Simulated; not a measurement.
In DFT-PBEsol with PAW potentials, Mo in the bcc (W type) structure (Im-3m) relaxes to a = 3.129 Å.

Electronic character: metallic (no gap). Gap from PBEsol with spin–orbit coupling: none (metallic).

The bulk modulus is 281 GPa. The relaxed-ion elastic constants in GPa are C11 = 496, C12 = 173, C44 = 107. The elastic constants imply a Debye temperature near 467 K.

Measured, for comparison: a (Å) 3.141 [static lattice; 0 K; as given in Daniel Mejia-Rodriguez, S. B. Trickey, Physical review. B. (2018), arXiv:1807.09216] against 3.129; B₀ (GPa) 265 [static lattice; 0 K; as given in Vázquez-Parga, Fernández-Martínez, Viñes, J. Chem. Theory Comput. (2023), doi:10.1021/acs.jctc.3c00612] against 281; C11 (GPa) 478 [0 K or low temperature; 0 K; as given in X. Gong, A. Dal Corso, The Journal of Chemical Physics (2024), arXiv:2406.16634] against 496. The calculation is for a static lattice.

Symmetry was held in the PBEsol relaxation. No spin polarisation was allowed. As this level gives no gap, shear constants depend on the k-mesh and smearing (Fermi–Dirac, 0.1 eV here). Spin–orbit coupling is left out wherever it is not named.

Potentials: the earlier of the program's two PAW sets. The files were generated under PBE; for other functionals the program regenerates the frozen cores, and for LDA and PBEsol the local potential too.
